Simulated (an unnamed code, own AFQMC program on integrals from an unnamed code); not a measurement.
# SiH4− (doublet): quantum Monte Carlo beside coupled cluster at distance Si1–H5 = 1.502 Å, 6-31++G**, part 2 of 2

unnamed code, Gaussian basis, and an in-house AFQMC program on its integrals; all values are calculated; 6-31++G**, frozen cores.

### Step 9. CCSDT(Q) on UHF

in.yaml reads:

```yaml
crystal:
  periodic: [false, false, false]
  atoms:
    - {symbol: Si, position_ang: [0.000000, 0.000000, 0.000000]}
    - {symbol: H, position_ang: [0.864673, 0.868123, 0.869455]}
    - {symbol: H, position_ang: [-0.869974, -0.866902, 0.865375]}
    - {symbol: H, position_ang: [-0.864856, 0.866715, -0.870676]}
    - {symbol: H, position_ang: [0.870158, -0.867936, -0.864154]}
basis:
  gaussian: {orbitals: "6-31++G**"}
total_charge: -1
magnetization: {spin_polarized: true, initial_magnetization: 1}
correlation: {method: ccsdt_q, electrons: outside_noble_gas}
```

On the command line:

```sh
> dft run in.yaml --threads 1 --pin off --events-out ev --progress --plain --max-ram 1382MiB
```

Standard output, shortened:

```text
Functional definition: HF
  name "HF"
  cite "Fock, Z. Phys. 61, 126 (1930) doi:10.1007/BF01340294"
  parent pbe
[...]
812 factors; integrals over basis functions are off by at most 1.1e-7 eV
[...]
a density is far from that of the atoms, so the factors are made again for it
829 factors; integrals over basis functions are off by at most 1.6e-7 eV
[...]
mean field -7923.37760864 eV, -291.1787564594 hartree, gradient 7.2e-6 eV, S^2 0.751170; 17 other end points of the search recorded, 0 dependent functions left out
determinant -7923.37760864 eV, -291.1787564594 hartree, with singles and doubles -7927.28241782 eV, -291.3222555500 hartree
determinant -7922.55741826 eV, -291.1486150186 hartree, with singles and doubles -7926.34356371 eV, -291.2877532978 hartree
determinant -7922.55374853 eV, -291.1484801588 hartree, with singles and doubles -7926.34159725 eV, -291.2876810315 hartree
determinant -7922.53874896 eV, -291.1479289345 hartree, with singles and doubles -7926.33975129 eV, -291.2876131939 hartree
determinant -7922.09777081 eV, -291.1317232865 hartree, with singles and doubles -7925.96727401 eV, -291.2739249065 hartree
determinant -7922.06537109 eV, -291.1305326188 hartree, with singles and doubles -7925.96064729 eV, -291.2736813788 hartree
5 core orbitals not correlated: weight in the atoms' cores, before any rotation towards them, 1.000 or more for the frozen orbitals, at most 0.000 for the correlated occupied ones
reference -7923.37760864 eV, -291.1787564594 hartree; 5, 4 occupied and 37, 38 virtual orbitals, 829 factors
second order -3.15243689 eV of doubles, -0.00000000 eV of singles
cycle   1  -3.69826727 eV  change   -5.5e-1 eV  update   6.3e-2
[...]
cycle  13  -4.00560088 eV  change   -5.6e-7 eV  update   1.2e-7
perturbative correction -0.00155536 eV, -0.0000571584 hartree
Total energy: -7927.38476488 eV, -291.3260167351 hartree
```

Run time: 40 s. Hardware: 1 thread of Intel Xeon Platinum 8375C at 2.90GHz (Ice Lake), shared host; peak memory 0.46 GiB.

From the report: ⟨S²⟩ of the determinant 0.751 (pure doublet: 0.75); correlation -4.0072 eV; T1 0.014; largest double amplitude 0.03.

### Step 10. Phaseless AFQMC, CISD trial on UHF

It reads the integrals that the CCSD(T) run on this determinant wrote.

On the command line:

```sh
> afqmc ham --method phaseless --trial cisd --walkers 60 --populations 1 --least-time 40 --time-step 0.005 --steps-per-block 50 --equilibration-blocks 28 --max-blocks 300 --target-error 0.00036 --factor-cut 1e-05 --start spin_pure --seed 7322 --release-times 0.24,0.51,0.99,1.62,2.4 --release-step 0.03 --release-every 4 --taylor-order 6
```

Standard output:

```text
orbitals 42  electrons 5 4  factors 330 of 430
reference energy -291.17875619 Eh
CCSD correlation -0.14349425 Eh in 10 cycles, weight of the determinant in the CISD state 0.9195
energy of the start -291.322241 Eh
 block  time / (1/Eh)  mean weight  energy / Eh
     1     0.250  1.0012  -291.321148
     2     0.500  1.0003  -291.321780
     3     0.750  0.9985  -291.322613
     4     1.000  1.0007  -291.322661
     5     1.250  0.9988  -291.323280
     6     1.500  0.9998  -291.324025
     7     1.750  1.0003  -291.323690
     8     2.000  0.9994  -291.325029
     9     2.250  0.9988  -291.324593
    10     2.500  0.9978  -291.324838
    13     3.250  1.0008  -291.325712
    17     4.250  1.0003  -291.325482
    21     5.250  0.9989  -291.326292
    25     6.250  0.9983  -291.326991
    29     7.250  0.9988  -291.326763
    33     8.250  1.0004  -291.325914
    37     9.250  1.0002  -291.324137
    41    10.250  1.0001  -291.325391
    45    11.250  1.0008  -291.326050
    49    12.250  0.9990  -291.325469
    53    13.250  1.0010  -291.325152
    57    14.250  1.0013  -291.324643
    61    15.250  1.0005  -291.325104
    65    16.250  1.0006  -291.325298
    69    17.250  1.0007  -291.325964
    73    18.250  1.0010  -291.323728
    77    19.250  0.9997  -291.324161
    81    20.250  0.9975  -291.325458
    85    21.250  1.0011  -291.325287
    89    22.250  0.9998  -291.325196
    93    23.250  0.9996  -291.324129
    97    24.250  1.0001  -291.324108
   101    25.250  0.9988  -291.323956
   105    26.250  1.0004  -291.324654
   109    27.250  1.0013  -291.325696
   113    28.250  1.0002  -291.325135
   117    29.250  1.0001  -291.324765
   121    30.250  1.0001  -291.327259
   125    31.250  1.0016  -291.324634
   129    32.250  0.9991  -291.326161
   133    33.250  0.9988  -291.326731
   137    34.250  1.0004  -291.327207
   141    35.250  0.9987  -291.326799
   145    36.250  1.0008  -291.328105
   149    37.250  0.9998  -291.327551
   153    38.250  1.0021  -291.325495
   157    39.250  1.0000  -291.325315
   161    40.250  0.9982  -291.324615
   165    41.250  1.0010  -291.324610
   169    42.250  1.0008  -291.325874
   173    43.250  0.9993  -291.326885
   177    44.250  1.0004  -291.324571
   181    45.250  0.9998  -291.326631
   185    46.250  0.9994  -291.326835
blocks merged  error / Eh  count
     1  0.000102  160
     2  0.000130  80
     4  0.000155  40
     8  0.000200  20
    16  0.000202  10
released: time / (1/Eh)  energy / Eh  error  mean overlap
  0.24  -291.326056  0.000233  0.9856
  0.51  -291.325981  0.000188  0.9906
  0.99  -291.325909  0.000178  0.9748
  1.62  -291.325808  0.000224  0.9852
  2.40  -291.325442  0.000227  1.0115
energy -291.325723 +/- 0.000200 Eh
```

Energy -7927.3768 ± 0.0054 eV. The run doesn't count as converged. Caveats: constraint bias not in the error; error not settled.

### Step 11. Phaseless AFQMC, single-determinant trial on UHF

It reads the integrals that the CCSD(T) run on this determinant wrote.

On the command line:

```sh
> afqmc ham --method phaseless --trial hf --walkers 120 --populations 1 --least-time 40 --time-step 0.005 --steps-per-block 20 --equilibration-blocks 112 --max-blocks 600 --target-error 0.00108 --factor-cut 1e-05 --start spin_pure --seed 7879 --taylor-order 6
```

Standard output:

```text
orbitals 42  electrons 5 4  factors 330 of 430
reference energy -291.17875619 Eh
CCSD correlation -0.14349425 Eh in 10 cycles, weight of the determinant in the CISD state 0.9195
energy of the start -291.178765 Eh
 block  time / (1/Eh)  mean weight  energy / Eh
     1     0.100  1.0009  -291.207400
     2     0.200  1.0008  -291.231436
     3     0.300  1.0016  -291.246139
     4     0.400  1.0000  -291.256670
     5     0.500  1.0002  -291.268606
     6     0.600  1.0013  -291.276491
     7     0.700  1.0014  -291.290874
     8     0.800  1.0017  -291.289900
     9     0.900  1.0009  -291.293410
    10     1.000  0.9998  -291.294275
    18     1.800  1.0015  -291.324401
    35     3.500  1.0005  -291.319467
    52     5.200  1.0009  -291.318005
    69     6.900  0.9977  -291.338020
    86     8.600  1.0009  -291.319025
   103    10.300  1.0015  -291.325014
   120    12.000  0.9996  -291.316062
   137    13.700  1.0004  -291.321804
   154    15.400  1.0000  -291.325466
   171    17.100  0.9993  -291.318470
   188    18.800  1.0006  -291.333354
   205    20.500  0.9987  -291.321268
   222    22.200  0.9988  -291.324450
   239    23.900  1.0004  -291.316748
   256    25.600  1.0003  -291.323315
   273    27.300  1.0010  -291.324355
   290    29.000  1.0000  -291.332596
   307    30.700  0.9996  -291.333092
   324    32.400  0.9998  -291.315372
   341    34.100  1.0005  -291.329777
   358    35.800  1.0012  -291.321307
   375    37.500  0.9988  -291.332473
   392    39.200  0.9988  -291.346264
   409    40.900  0.9992  -291.321838
   426    42.600  0.9997  -291.317203
   443    44.300  1.0018  -291.315651
   460    46.000  1.0002  -291.314244
   477    47.700  1.0023  -291.325848
   494    49.400  0.9987  -291.338623
   511    51.100  0.9995  -291.319447
   528    52.800  1.0001  -291.333289
   545    54.500  1.0012  -291.321719
   562    56.200  0.9988  -291.325510
   579    57.900  1.0001  -291.328369
   596    59.600  0.9994  -291.321540
   613    61.300  1.0006  -291.319844
   630    63.000  1.0007  -291.338262
   647    64.700  1.0002  -291.335096
   664    66.400  1.0002  -291.327229
   681    68.100  0.9995  -291.329528
   698    69.800  0.9974  -291.324967
blocks merged  error / Eh  count
     1  0.000584  600
     2  0.000710  300
     4  0.000901  150
     8  0.001086  75
    16  0.001240  37
    32  0.001350  18
    64  0.001467  9
energy -291.325605 +/- 0.001350 Eh
```

Energy -7927.3736 ± 0.0367 eV. Caveats: constraint bias not in the error.

### Step 12. Free-projection AFQMC, CISD trial on UHF

It reads the integrals that the CCSD(T) run on this determinant wrote.

On the command line:

```sh
> afqmc ham --method free --trial cisd --walkers 60 --time-step 0.03 --max-blocks 80 --target-error 0.00036 --factor-cut 1e-05 --seed 3121 --times 0,0.3,0.6,1.2,1.8,2.4,3.6,4.8,6 --taylor-order 8
```

Standard output:

```text
orbitals 42  electrons 5 4  factors 330 of 430
reference energy -291.17875619 Eh
CCSD correlation -0.14349425 Eh in 10 cycles, weight of the determinant in the CISD state 0.9195
repeat  energy at the last time / Eh  error
    10  -291.326017  0.000566
    20  -291.325442  0.000470
    30  -291.325444  0.000444
    40  -291.325658  0.000386
    50  -291.325617  0.000343
time / (1/Eh)  energy / Eh  error  mean overlap
  0.00  -291.322276  0.000063  1.0872
  0.30  -291.324127  0.000085  1.0903
  0.60  -291.324885  0.000095  1.0921
  1.20  -291.325413  0.000105  1.1138
  1.80  -291.325839  0.000117  1.1020
  2.40  -291.325963  0.000149  1.0835
  3.60  -291.326408  0.000213  1.0483
  4.80  -291.326639  0.000337  1.0236
  6.00  -291.325659  0.000342  1.0330
energy -291.325659 +/- 0.000342 Eh
```

Energy -7927.3750 ± 0.0093 eV. Caveats: remainder of the start not in the error.

### Step 13. All levels side by side

On the UHF determinant, counted from CCSDT(Q) (a yardstick, not exact):

```tsv
level	energy (eV)	from CCSDT(Q) (kcal/mol)	statistical error (kcal/mol)
HF	-7923.3776	+92.41	
MP2	-7926.5300	+19.71	
CCSD	-7927.2823	+2.36	
CCSD(T)	-7927.3640	+0.48	
CCSDT(Q)	-7927.3848	0.00	
Phaseless AFQMC, single-determinant trial, step 0.005, 120 walkers	-7927.3736	+0.26	0.85
Free-projection AFQMC, CISD trial, step 0.03, 60 walkers	-7927.3750	+0.22	0.21
```

The functionals' totals stand on their own zeros and serve differences with other points: PBE -7936.622 eV; r2SCAN -7940.092 eV; PBE0 -7937.482 eV; B3LYP -7941.865 eV; wB97M-V -7939.681 eV; B2PLYP -7937.093 eV.

### Step 14. Results

The summary covers parts 1 to 2.

```
                                                      quantity                  value
                                  CCSD(T) on UHF from CCSDT(Q)         +0.48 kcal/mol
Phaseless AFQMC, single-determinant trial on UHF from CCSDT(Q)  +0.26 ± 0.85 kcal/mol
        Free-projection AFQMC, CISD trial on UHF from CCSDT(Q)  +0.22 ± 0.21 kcal/mol
```

In words: Free projection has no constraint; at the last time it gives +0.22 ± 0.21 kcal/mol, and from a start that isn't spin pure other spins can mix in. Error bars are statistical and leave out the constraint, the time step and what remains of the start.
